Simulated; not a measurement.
In DFT-PBEsol with PAW potentials, SnO2 in the rutile structure (P4_2/mnm) relaxes to a = 4.769 Å, c = 3.212 Å. Sn has 6 nearest neighbours from 2.07 Å (octahedral); O has 3 nearest neighbours from 2.07 Å (trigonal planar). Against the elements it lies at -1.69 eV/atom, with no fitted shifts.

It is gapped at this level: 0.92 eV (direct). The valence maximum lies at Γ and the conduction minimum at Γ. The screened hybrid HSE06 puts the gap at 2.75 eV. Gap from PBEsol with spin–orbit coupling: 0.93 eV. The electron mass is 0.17, 0.19, 0.19 mₑ (principal values). The hole mass is 1.3, 1.3, 1.7 mₑ (principal values).

The bulk modulus is 1850 kbar. The relaxed-ion elastic constants in GPa are C11 = 230, C12 = 161, C13 = 143, C33 = 404, C44 = 89.5, C66 = 191. The elastic constants imply a Debye temperature near 519 K. Perturbation theory gives ε∞ = 4.59 (xx = yy), 4.90 (zz). Born charges are Sn +4.28, O -2.14 e.

Measured, for comparison: a (Å) 4.737 [room temperature; as given in Zenji Hiroi, Progress in Solid State Chemistry (2015), arXiv:1503.02262] against 4.769; c (Å) 3.186 [room temperature; as given in Zenji Hiroi, Progress in Solid State Chemistry (2015), arXiv:1503.02262] against 3.212; ε∞ 4.06 [temperature not stated; as given in Jiangang He, Cesare Franchini, Journal of Physics Condensed Matter (2017), arXiv:1706.08159] against 4.70. The calculation is for a static lattice.

Symmetry was held in the PBEsol relaxation. The references are the lowest solids computed at this level, not always the standard phases (solids in place of the gases). Scalar-relativistic: spin–orbit coupling is off unless named, which matters more the heavier the elements.

Potentials: the later of the program's two PAW sets.
